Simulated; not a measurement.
According to DFT-r²SCAN with PAW potentials, Ag in the fcc (Cu type) structure (Fm-3m) relaxes to a = 4.104 Å. Ag has 12 nearest neighbours from 2.90 Å (cuboctahedral).

Electronic character: metallic (no gap).

Measured, for comparison: a (Å) 4.062 [static lattice; 0 K; as given in Daniel Mejia-Rodriguez, S. B. Trickey, Physical review. B. (2018), arXiv:1807.09216] against 4.104. The calculation is for a static lattice.

The r²SCAN relaxation kept the symmetry of its start. The run is not spin-polarised. Spin–orbit coupling is left out wherever it is not named.

Potentials: the later of the program's two PAW sets.
